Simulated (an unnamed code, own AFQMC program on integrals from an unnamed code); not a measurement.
# CHN+ (quartet): AFQMC on the coupled-cluster ladder, cc-pVDZ

How near does AFQMC come to the top of the ladder for CHN+ (quartet)?

Method: cc-pVDZ, frozen cores; program: unnamed code, Gaussian basis, and an in-house AFQMC program on its integrals; all values are calculated.

The runs, in order: PBE (unrestricted); r2SCAN (unrestricted); PBE0 (unrestricted); B3LYP (unrestricted); wB97M-V (unrestricted); B2PLYP (unrestricted); CCSD(T) on ROHF; CCSDT(Q) on ROHF; CCSDTQ on ROHF; Phaseless AFQMC, CISD trial on ROHF; Phaseless AFQMC, single-determinant trial on ROHF; Phaseless AFQMC, CISD trial on ROHF; CCSD(T) on UHF; CCSDT(Q) on UHF; CCSDTQ on UHF; CCSD(T) on UHF; CCSD(T) on UHF; PBE (unrestricted); r2SCAN (unrestricted); PBE0 (unrestricted); B3LYP (unrestricted); wB97M-V (unrestricted); B2PLYP (unrestricted); Phaseless AFQMC, CISD trial on UHF; Phaseless AFQMC, single-determinant trial on UHF; Free-projection AFQMC, CISD trial on UHF; Phaseless AFQMC, CISD trial on UHF; Phaseless AFQMC, CISD trial on UHF.

10 further runs of the same task are left out: 10 that didn't finish.

### Step 1. What is computed

The geometry is a PBE0/def2-TZVP stationary point (not a proven minimum) of the parent state, kept for this charge and spin.

3 atoms, charge 1, spin multiplicity 4.

Atoms are counted from 1 here; the program's logs count them from 0.

Bond lengths: N1–C2 1.249 Å, N1–H3 1.037 Å. Angles: C2–N1–H3 113.1°.

### Step 2. PBE (unrestricted)

Contents of in.yaml:

```yaml
crystal:
  periodic: [false, false, false]
  atoms:
    - {symbol: N, position_ang: [0.000000, -0.123686, 0.526574]}
    - {symbol: C, position_ang: [0.000000, 0.081265, -0.705120]}
    - {symbol: H, position_ang: [0.000000, 0.750434, 1.084807]}
basis:
  gaussian: {orbitals: cc-pVDZ}
total_charge: 1
magnetization: {spin_polarized: true, initial_magnetization: 3}
hamiltonian: {xc: {name: PBE}}
output: {orbitals: {seedname: orbitals}}
```

Run with:

```bash
$ dft run in.yaml --threads 1 --pin off --events-out ev --progress --plain --max-ram 8192MiB --backend cpu
```

What it wrote (excerpt; [...] marks lines left out):

```text
Functional definition: PBE
  name "PBE"
  cite "Perdew, Burke & Ernzerhof, Phys. Rev. Lett. 77, 3865 (1996) doi:10.1103/PhysRevLett.77.3865"
  parent pbe
[...]
315 factors; integrals over basis functions are off by at most 1.1e-3 eV
[...]
mean field -2521.25829068 eV, -92.6545332123 hartree, gradient 3.7e-6 eV, S^2 3.758228; 9 other end points of the search recorded, 0 dependent functions left out
reference -2521.25830950 eV, -92.6545339039 hartree; 8, 5 occupied and 25, 28 virtual orbitals, 315 factors
Total energy: -2521.25830950 eV, -92.6545339039 hartree
```

It took 1.5 s on 1 thread of AMD EPYC 7R13 (Zen 3), shared host; peak memory 1.6 GiB.

From the report: ⟨S²⟩ of the determinant 3.758 (pure quartet: 3.75).

### Step 3. r2SCAN (unrestricted)

in.yaml: that of step 2 with these lines changed.

```diff
@@ -10,3 +10,2 @@
 magnetization: {spin_polarized: true, initial_magnetization: 3}
-hamiltonian: {xc: {name: PBE}}
-output: {orbitals: {seedname: orbitals}}
+hamiltonian: {xc: {name: r2SCAN}}
```

Same command.

What it wrote (excerpt; [...] marks lines left out):

```text
Functional definition: r2SCAN
  name "r2SCAN"
  cite "Furness, Kaplan, Ning, Perdew & Sun, J. Phys. Chem. Lett. 11, 8208 (2020) doi:10.1021/acs.jpclett.0c02405"
  cite "Furness, Kaplan, Ning, Perdew & Sun, J. Phys. Chem. Lett. 11, 9248 (2020) doi:10.1021/acs.jpclett.0c03077"
  parent r2scan
[...]
315 factors; integrals over basis functions are off by at most 1.1e-3 eV
[...]
mean field -2523.26604967 eV, -92.7283169941 hartree, gradient 2.5e-5 eV, S^2 3.765286; 8 other end points of the search recorded, 0 dependent functions left out
reference -2523.26605509 eV, -92.7283171934 hartree; 8, 5 occupied and 25, 28 virtual orbitals, 315 factors
Total energy: -2523.26605509 eV, -92.7283171934 hartree
```

It took 2.7 s on 1 thread of AMD EPYC 7R13 (Zen 3), shared host; peak memory 1.6 GiB.

From the report: ⟨S²⟩ of the determinant 3.765 (pure quartet: 3.75).

### Step 4. PBE0 (unrestricted)

in.yaml: that of step 3 with these lines changed.

```diff
@@ -10,2 +10,3 @@
 magnetization: {spin_polarized: true, initial_magnetization: 3}
-hamiltonian: {xc: {name: r2SCAN}}
+hamiltonian: {xc: {name: PBE0}}
+output: {orbitals: {seedname: orbitals}}
```

The command is unchanged.

What it wrote (excerpt; [...] marks lines left out):

```text
Functional definition: PBE0
  name "PBE0"
  cite "Adamo & Barone, J. Chem. Phys. 110, 6158 (1999) doi:10.1063/1.478522"
  cite "Perdew, Burke & Ernzerhof, Phys. Rev. Lett. 77, 3865 (1996) doi:10.1103/PhysRevLett.77.3865"
  parent pbe
[...]
315 factors; integrals over basis functions are off by at most 1.1e-3 eV
[...]
mean field -2521.50222993 eV, -92.6634978143 hartree, gradient 1.9e-5 eV, S^2 3.762742; 6 other end points of the search recorded, 0 dependent functions left out
reference -2521.50224419 eV, -92.6634983384 hartree; 8, 5 occupied and 25, 28 virtual orbitals, 315 factors
Total energy: -2521.50224419 eV, -92.6634983384 hartree
```

It took 0.96 s on 1 thread of AMD EPYC 7R13 (Zen 3), shared host; peak memory 1.6 GiB.

From the report: ⟨S²⟩ of the determinant 3.763 (pure quartet: 3.75).

### Step 5. B3LYP (unrestricted)

in.yaml: that of step 4 with these lines changed.

```diff
@@ -10,3 +10,2 @@
 magnetization: {spin_polarized: true, initial_magnetization: 3}
-hamiltonian: {xc: {name: PBE0}}
-output: {orbitals: {seedname: orbitals}}
+hamiltonian: {xc: {name: B3LYP}}
```

Launched as before.

What it wrote (excerpt; [...] marks lines left out):

```text
Functional definition: B3LYP
  name "B3LYP"
  cite "Stephens, Devlin, Chabalowski & Frisch, J. Phys. Chem. 98, 11623 (1994) doi:10.1021/j100096a001"
  cite "Becke, Phys. Rev. A 38, 3098 (1988) doi:10.1103/PhysRevA.38.3098"
  cite "Lee, Yang & Parr, Phys. Rev. B 37, 785 (1988) doi:10.1103/PhysRevB.37.785"
  cite "Vosko, Wilk & Nusair, Can. J. Phys. 58, 1200 (1980) doi:10.1139/p80-159"
[...]
315 factors; integrals over basis functions are off by at most 1.1e-3 eV
[...]
mean field -2524.32099944 eV, -92.7670856832 hartree, gradient 1.3e-5 eV, S^2 3.756599; 6 other end points of the search recorded, 0 dependent functions left out
reference -2524.32113104 eV, -92.7670905195 hartree; 8, 5 occupied and 25, 28 virtual orbitals, 315 factors
Total energy: -2524.32113104 eV, -92.7670905195 hartree
```

It took 1 s on 1 thread of AMD EPYC 7R13 (Zen 3), shared host; peak memory 1.6 GiB.

From the report: ⟨S²⟩ of the determinant 3.757 (pure quartet: 3.75).

### Step 6. wB97M-V (unrestricted)

in.yaml: that of step 5 with these lines changed.

```diff
@@ -10,2 +10,3 @@
 magnetization: {spin_polarized: true, initial_magnetization: 3}
-hamiltonian: {xc: {name: B3LYP}}
+hamiltonian: {xc: {name: wB97M-V}}
+output: {orbitals: {seedname: orbitals}}
```

The command is unchanged.

What it wrote (excerpt; [...] marks lines left out):

```text
Functional definition: wB97M-V
  name "wB97M-V"
  cite "Mardirossian & Head-Gordon, J. Chem. Phys. 144, 214110 (2016) doi:10.1063/1.4952647"
  cite "Becke, J. Chem. Phys. 107, 8554 (1997) doi:10.1063/1.475007"
  cite "Vydrov & Van Voorhis, J. Chem. Phys. 133, 244103 (2010) doi:10.1063/1.3521275"
  # Of w^i u^j: cxij and so on, Table III.
[...]
  gx(w, u) = 1 - cx + cx01*u + cx10*w
[...]
315 factors; integrals over basis functions are off by at most 1.1e-3 eV
89 factors; integrals over basis functions are off by at most 2.1e-5 eV
[...]
mean field -2523.40991472 eV, -92.7336039374 hartree, gradient 1.0e-5 eV, S^2 3.756589; 6 other end points of the search recorded, 0 dependent functions left out
reference -2523.40993381 eV, -92.7336046390 hartree; 8, 5 occupied and 25, 28 virtual orbitals, 315 factors
Total energy: -2523.40993381 eV, -92.7336046390 hartree
```

Wall time 3.3 s (1 thread of AMD EPYC 7R13 (Zen 3), shared host); peak memory 1.6 GiB.

From the report: ⟨S²⟩ of the determinant 3.757 (pure quartet: 3.75).

### Step 7. B2PLYP (unrestricted)

in.yaml: that of step 6 with these lines changed.

```diff
@@ -10,3 +10,3 @@
 magnetization: {spin_polarized: true, initial_magnetization: 3}
-hamiltonian: {xc: {name: wB97M-V}}
-output: {orbitals: {seedname: orbitals}}
+hamiltonian: {xc: {name: B2PLYP}}
+correlation: {electrons: outside_noble_gas}
```

Launched as before.

What it wrote (excerpt; [...] marks lines left out):

```text
Functional definition: B2PLYP
  name "B2PLYP"
  cite "Grimme, J. Chem. Phys. 124, 034108 (2006) doi:10.1063/1.2148954"
  cite "Becke, Phys. Rev. A 38, 3098 (1988) doi:10.1103/PhysRevA.38.3098"
  cite "Lee, Yang & Parr, Phys. Rev. B 37, 785 (1988) doi:10.1103/PhysRevB.37.785"
[...]
315 factors; integrals over basis functions are off by at most 1.1e-3 eV
[...]
mean field -2520.29369281 eV, -92.6190848942 hartree, gradient 1.5e-6 eV, S^2 3.764771; 6 other end points of the search recorded, 0 dependent functions left out
2 core orbitals not correlated: weight in the atoms' cores, before any rotation towards them, 1.000 or more for the frozen orbitals, at most 0.000 for the correlated occupied ones
reference -2520.29377741 eV, -92.6190880033 hartree; 6, 3 occupied and 25, 28 virtual orbitals, 315 factors
second order -6.13868766 eV of doubles, -0.00000000 eV of singles
Total energy: -2521.95122308 eV, -92.6799980082 hartree
```

Wall time 1.3 s (1 thread of AMD EPYC 7R13 (Zen 3), shared host); peak memory 1.6 GiB.

From the report: ⟨S²⟩ of the determinant 3.765 (pure quartet: 3.75).

### Step 8. CCSD(T) on ROHF

in.yaml: that of step 7 with these lines changed.

```diff
@@ -9,4 +9,3 @@
 total_charge: 1
-magnetization: {spin_polarized: true, initial_magnetization: 3}
-hamiltonian: {xc: {name: B2PLYP}}
-correlation: {electrons: outside_noble_gas}
+magnetization: {spin_polarized: false, initial_magnetization: 3}
+correlation: {method: ccsd_t, electrons: outside_noble_gas, hamiltonian_folder: ham}
```

Run with:

```bash
$ dft run in.yaml --threads 1 --pin off --events-out ev --progress --plain --max-ram 24576MiB --backend cuda --devices 0, --max-vram 18GiB
```

What it wrote (excerpt; [...] marks lines left out):

```text
Functional definition: HF
  name "HF"
  cite "Fock, Z. Phys. 61, 126 (1930) doi:10.1007/BF01340294"
  parent pbe
[...]
315 factors; integrals over basis functions are off by at most 1.1e-3 eV
[...]
mean field -2512.05050539 eV, -92.3161533443 hartree, gradient 3.0e-6 eV, S^2 3.750000; 15 other end points of the search recorded, 0 dependent functions left out
[...]
2 core orbitals not correlated: weight in the atoms' cores, before any rotation towards them, 1.000 or more for the frozen orbitals, at most 0.000 for the correlated occupied ones
reference -2512.05050539 eV, -92.3161533443 hartree; 6, 3 occupied and 25, 28 virtual orbitals, 315 factors
second order -4.94922817 eV of doubles, -0.11349310 eV of singles
cycle   1  -5.78643447 eV  change   -1.4e-6 eV  update   3.7e-6
perturbative correction -0.20449753 eV, -0.0075151456 hartree
Total energy: -2518.04143739 eV, -92.5363160345 hartree
```

It took 32 s on 1 × NVIDIA H100 80GB HBM3 with 1 thread of AMD EPYC 7R13 (Zen 3), shared host; peak host memory 1.6 GiB.

From the report: correlation -5.9909 eV; T1 0.058; largest double amplitude 0.10.

This run also writes the integrals to the folder ham.

### Step 9. CCSDT(Q) on ROHF

in.yaml: that of step 8 with these lines changed.

```diff
@@ -10,2 +10,2 @@
 magnetization: {spin_polarized: false, initial_magnetization: 3}
-correlation: {method: ccsd_t, electrons: outside_noble_gas, hamiltonian_folder: ham}
+correlation: {method: ccsdt_q, electrons: outside_noble_gas}
```

The command is unchanged.

What it wrote (excerpt; [...] marks lines left out):

```text
Functional definition: HF
  name "HF"
  cite "Fock, Z. Phys. 61, 126 (1930) doi:10.1007/BF01340294"
  parent pbe
[...]
604 factors; integrals over basis functions are off by at most 1.5e-7 eV
[...]
mean field -2512.05054141 eV, -92.3161546680 hartree, gradient 2.9e-6 eV, S^2 3.750000; 15 other end points of the search recorded, 0 dependent functions left out
[...]
determinant -2512.05054141 eV, -92.3161546680 hartree, with singles and doubles -2517.81217855 eV, -92.5278909272 hartree
[...]
second order -4.94922817 eV of doubles, -0.11349411 eV of singles
cycle   1  -5.47018496 eV  change   -4.1e-1 eV  update   7.4e-2
[...]
cycle  42  -5.85567557 eV  change   -1.8e-7 eV  update   5.6e-7
perturbative correction -0.01994005 eV, -0.0007327834 hartree
WARN: the results are in doubt because among natural orbitals full CI differs from the method by -0.389 eV
Total energy: -2517.92615704 eV, -92.5320795595 hartree
In doubt: among natural orbitals full CI differs from the method by -0.389 eV
```

Run time: 42 s. Hardware: 1 × NVIDIA H100 80GB HBM3 with 1 thread of AMD EPYC 7R13 (Zen 3), shared host; peak host memory 1.6 GiB.

From the report: correlation -5.8756 eV; T1 0.159; largest double amplitude 0.23. The program marks this result as in doubt; its last lines say why.

### Step 10. CCSDTQ on ROHF

in.yaml: that of step 9 with these lines changed.

```diff
@@ -10,2 +10,2 @@
 magnetization: {spin_polarized: false, initial_magnetization: 3}
-correlation: {method: ccsdt_q, electrons: outside_noble_gas}
+correlation: {method: ccsdtq, electrons: outside_noble_gas}
```

The command is unchanged.

What it wrote (excerpt; [...] marks lines left out):

```text
Functional definition: HF
  name "HF"
  cite "Fock, Z. Phys. 61, 126 (1930) doi:10.1007/BF01340294"
  parent pbe
[...]
604 factors; integrals over basis functions are off by at most 1.5e-7 eV
[...]
mean field -2512.05054141 eV, -92.3161546680 hartree, gradient 2.9e-6 eV, S^2 3.750000; 15 other end points of the search recorded, 0 dependent functions left out
[...]
determinant -2512.05054141 eV, -92.3161546680 hartree, with singles and doubles -2517.81217855 eV, -92.5278909272 hartree
[...]
reference -2512.05054141 eV, -92.3161546680 hartree; 6, 3 occupied and 25, 28 virtual orbitals, 604 factors
second order -4.94922817 eV of doubles, -0.11349411 eV of singles
cycle   1  -5.47018496 eV  change   -4.1e-1 eV  update   7.4e-2
[...]
cycle  51  -5.87361487 eV  change   -5.2e-7 eV  update   1.4e-7
WARN: the results are in doubt because among natural orbitals full CI differs from the method by -0.400 eV
Total energy: -2517.92415628 eV, -92.5320060330 hartree
In doubt: among natural orbitals full CI differs from the method by -0.400 eV
```

Run time: 1.8 min. Hardware: 1 × NVIDIA H100 80GB HBM3 with 1 thread of AMD EPYC 7R13 (Zen 3), shared host; peak host memory 1.6 GiB.

From the report: correlation -5.8736 eV; T1 0.148; largest double amplitude 0.23. The program marks this result as in doubt; its last lines say why.

### Step 11. Phaseless AFQMC, CISD trial on ROHF

It reads the integrals that the CCSD(T) run on this determinant wrote.

Run with:

```bash
$ afqmc ham --method phaseless --trial cisd --walkers 4000 --populations 20 --least-time 60 --time-step 0.005 --steps-per-block 50 --equilibration-blocks 28 --max-blocks 4000 --target-error 0.00018 --factor-cut 1e-05 --start spin_pure --seed 8759 --release-times 0.24,0.51,0.99,1.62,2.4 --release-step 0.03 --release-every 3 --taylor-order 6
```

What it wrote:

```text
orbitals 31  electrons 6 3  factors 236 of 315
reference energy -92.31615334 Eh
CCSD correlation -0.21264739 Eh in 25 cycles, weight of the determinant in the CISD state 0.8597
energy of the start -92.528796 Eh
 block  time / (1/Eh)  mean weight  energy / Eh
     1     0.250  1.0000  -92.527718
     2     0.500  1.0002  -92.529739
     3     0.750  1.0001  -92.531784
     4     1.000  0.9999  -92.532964
     5     1.250  1.0000  -92.533871
     6     1.500  0.9998  -92.535359
     7     1.750  0.9999  -92.535727
     8     2.000  1.0000  -92.536252
     9     2.250  1.0002  -92.536221
    10     2.500  0.9996  -92.535513
    11     2.750  1.0002  -92.536027
    13     3.250  0.9998  -92.536323
    15     3.750  1.0003  -92.536541
    17     4.250  1.0001  -92.536430
    19     4.750  1.0002  -92.536224
    21     5.250  1.0001  -92.536860
    23     5.750  0.9999  -92.536693
    25     6.250  0.9995  -92.534790
    27     6.750  1.0003  -92.537092
    29     7.250  1.0001  -92.536471
    31     7.750  0.9998  -92.538158
    33     8.250  1.0001  -92.536197
    35     8.750  1.0001  -92.535869
    37     9.250  0.9999  -92.536790
    39     9.750  1.0004  -92.536266
    41    10.250  1.0000  -92.536819
    43    10.750  0.9999  -92.535877
    45    11.250  1.0001  -92.537524
    47    11.750  1.0001  -92.537333
    49    12.250  1.0004  -92.537366
    51    12.750  1.0001  -92.536953
    53    13.250  1.0000  -92.537322
    55    13.750  1.0001  -92.537317
    57    14.250  1.0000  -92.536924
    59    14.750  1.0001  -92.537168
    61    15.250  1.0000  -92.537029
    63    15.750  1.0004  -92.537029
    65    16.250  0.9997  -92.536999
    67    16.750  0.9998  -92.536659
    69    17.250  1.0001  -92.535684
    71    17.750  0.9999  -92.537874
    73    18.250  0.9998  -92.537046
    75    18.750  0.9999  -92.536840
    77    19.250  1.0000  -92.536369
    79    19.750  1.0000  -92.536734
    81    20.250  1.0003  -92.537715
    83    20.750  0.9996  -92.537549
    85    21.250  1.0005  -92.536958
    87    21.750  1.0001  -92.536358
error from the spread of 20 populations
released: time / (1/Eh)  energy / Eh  error  mean overlap
  0.24  -92.537300  0.000135  0.9998
  0.51  -92.537432  0.000136  1.0005
  0.99  -92.537408  0.000144  1.0050
  1.62  -92.537552  0.000221  1.0025
  2.40  -92.537978  0.000158  0.9987
energy -92.536902 +/- 0.000145 Eh
```

Energy -2518.0574 ± 0.0040 eV. Caveats: constraint bias not in the error.

### Step 12. Phaseless AFQMC, single-determinant trial on ROHF

It reads the integrals that the CCSD(T) run on this determinant wrote.

Run with:

```bash
$ afqmc ham --method phaseless --trial hf --walkers 4000 --populations 20 --least-time 40 --time-step 0.005 --steps-per-block 20 --equilibration-blocks 112 --max-blocks 4000 --target-error 0.0009000000000000001 --factor-cut 1e-05 --start spin_pure --seed 7075 --taylor-order 6
```

What it wrote:

```text
orbitals 31  electrons 6 3  factors 236 of 315
reference energy -92.31615334 Eh
CCSD correlation -0.21264739 Eh in 25 cycles, weight of the determinant in the CISD state 0.8597
energy of the start -92.316155 Eh
 block  time / (1/Eh)  mean weight  energy / Eh
     1     0.100  1.0007  -92.371632
     2     0.200  1.0016  -92.410958
     3     0.300  1.0017  -92.439345
     4     0.400  1.0012  -92.464470
     5     0.500  1.0014  -92.476259
     6     0.600  1.0010  -92.487943
     7     0.700  1.0011  -92.496304
     8     0.800  1.0005  -92.504261
     9     0.900  1.0008  -92.507527
    10     1.000  1.0004  -92.507866
    11     1.100  1.0002  -92.512448
    16     1.600  0.9999  -92.522875
    21     2.100  1.0001  -92.527720
    26     2.600  1.0000  -92.531934
    31     3.100  0.9999  -92.533765
    36     3.600  1.0001  -92.537348
    41     4.100  1.0002  -92.536017
    46     4.600  0.9999  -92.530161
    51     5.100  0.9999  -92.535888
    56     5.600  0.9997  -92.535228
    61     6.100  0.9997  -92.532744
    66     6.600  0.9999  -92.530402
    71     7.100  0.9999  -92.531726
    76     7.600  1.0001  -92.529361
    81     8.100  1.0000  -92.531595
    86     8.600  1.0002  -92.528376
    91     9.100  1.0000  -92.533877
    96     9.600  1.0000  -92.535150
   101    10.100  1.0003  -92.536584
   106    10.600  0.9997  -92.537019
   111    11.100  1.0000  -92.534382
   116    11.600  0.9998  -92.537170
   121    12.100  1.0000  -92.540484
   126    12.600  1.0001  -92.535104
   131    13.100  1.0000  -92.541051
   136    13.600  1.0000  -92.533952
   141    14.100  0.9999  -92.539705
   146    14.600  1.0001  -92.537676
   151    15.100  1.0003  -92.531803
   156    15.600  0.9996  -92.535926
   161    16.100  1.0002  -92.536648
   166    16.600  0.9999  -92.530086
   171    17.100  0.9999  -92.534870
   176    17.600  0.9998  -92.533677
   181    18.100  0.9999  -92.534049
   186    18.600  0.9999  -92.537649
   191    19.100  1.0001  -92.532620
   196    19.600  1.0002  -92.529840
   201    20.100  1.0002  -92.537146
   206    20.600  1.0003  -92.536279
   211    21.100  1.0000  -92.528629
   216    21.600  0.9998  -92.535804
   221    22.100  1.0000  -92.534196
error from the spread of 20 populations
energy -92.535401 +/- 0.000857 Eh
```

Hardware: 1 × NVIDIA H100 80GB HBM3 with 2 threads of AMD EPYC 7R13 (Zen 3), shared host.

Energy -2518.0165 ± 0.0233 eV. Caveats: constraint bias not in the error.

(Part 1 of 3 ends here.)
